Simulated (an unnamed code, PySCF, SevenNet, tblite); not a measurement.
# Ladder of methods for the cohesive energy of zinc-blende AlSb

Reference value: 3.31 eV/atom (measured, zero-point energy (9/8 kB θD) added and atomic spin-orbit splittings removed, spin-orbit-averaged atoms; as tabulated in Paulus et al. (1996), arXiv:cond-mat/9605064).

| level (code) | value (eV/atom) | cell (Å³/atom) |
|---|---|---|
| GFN1-xTB (tblite) | 6.31 | 26.01 |
| SevenNet-l3i5 | 3.12 | 30.33 |
| LDA (unnamed code) | … | 28.47 |
| BLYP (unnamed code) | 2.79 | 31.50 |
| PBE (PySCF) | 3.10 ± 0.05 | 30.43 |
| PBE-D3(BJ) (unnamed code) | … | 29.06 |
| PBE-D4 (unnamed code) | 3.57 | 29.02 |
| rVV10 (unnamed code) | 3.45 | 30.49 |
| r²SCAN (unnamed code) | … | 29.46 |
| r²SCAN+rVV10 (unnamed code) | … | 29.19 |
| HSE06 (unnamed code) | 3.25 | 29.35 |
| PBE0 (unnamed code) | 3.25 | 29.29 |

Complete the blanks.


- LDA (unnamed code), value (eV/atom): 3.98
- PBE-D3(BJ) (unnamed code), value (eV/atom): 3.55
- r²SCAN (unnamed code), value (eV/atom): 3.34
- r²SCAN+rVV10 (unnamed code), value (eV/atom): 3.51

Errors against the reference: GFN1-xTB +3.00 eV/atom, SevenNet-l3i5 -0.19 eV/atom, LDA +0.67 eV/atom, BLYP -0.52 eV/atom, PBE -0.21 eV/atom, PBE-D3(BJ) +0.24 eV/atom, PBE-D4 +0.26 eV/atom, rVV10 +0.14 eV/atom, r²SCAN +0.03 eV/atom, r²SCAN+rVV10 +0.20 eV/atom, HSE06 -0.06 eV/atom, PBE0 -0.06 eV/atom.

Leaving aside GFN1-xTB (doubt noted below), SevenNet-l3i5 (doubt noted below): Once the reference is moved by up to 0.10 eV/atom (a margin picked here for doubts on the reference and the settings) and values within 0.03 eV/atom count as equal, the nearest can be r²SCAN (+0.03 eV/atom), HSE06 (-0.06 eV/atom), PBE0 (-0.06 eV/atom) or rVV10 (+0.14 eV/atom). By the same margin the farthest can be LDA (+0.67 eV/atom) or BLYP (-0.52 eV/atom).

A ± on a computed value is a rough bar: the spread of its extrapolation, a floor set from checks against published values, or a statistical error. Density-functional levels without +SOC have no spin–orbit coupling, which shifts binding energies of heavy elements. GFN1-xTB: the free atoms are run in the same model without spin. GFN1-xTB: the method was fitted mainly to molecules. GFN1-xTB: the run uses a supercell at the zone centre in place of a k mesh. SevenNet-l3i5: free atoms can lie outside what these potentials were trained on. Each level is taken at its own relaxed cell. Cutoffs and k meshes differ between the levels. The unnamed code's density-functional and Hartree–Fock values are scalar-relativistic unless marked +SOC, with PAW data made under PBE.

Machine-learned potentials (SevenNet-l3i5) are trained on DFT data: a solid inside that data is no test of them.

Differences are worked out from the printed values.
